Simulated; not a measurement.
AlCo (CsCl type, Pm-3m), the unnamed program at the PBE level (PAW), all energies at zero smearing, with the estimated change up to a 700 eV cutoff added, with one set of potentials and settings (totals compare only within such a set). Cell of 2 atoms (1 Al, 1 Co): -5664.843 eV.

```json
[
 {"element": "Al", "reference phase": "Fm-3m, 1 atoms in the cell", "E (eV/atom)": "-537.5049"},
 {"element": "Co", "reference phase": "P6_3/mmc, 2 atoms in the cell, spin-polarised", "E (eV/atom)": "-5126.1559"}
]
```

Formation energy per atom, worked out: (-5664.843 − 1×(-537.5049) − 1×(-5126.1559))/2 = -0.591 eV/atom (-57 kJ per mol of atoms), at 0 K, without zero-point energy or fitted corrections.

Measured, for comparison: ΔH_f (eV/atom) -0.54 [room temperature; 298 K; as given in Amanda Wang, Ryan Kingsbury, Matthew McDermott et al., Scientific Reports (2021), doi:10.1038/s41598-021-94550-5] against -0.59. The calculation is for a static lattice.

The cell was relaxed with PBE under the symmetry of its start; phonons on a q-mesh show no instability. The run is not spin-polarised. The references are the lowest solids computed at this level, not always the standard phases.

Potentials: the later of the program's two PAW sets.
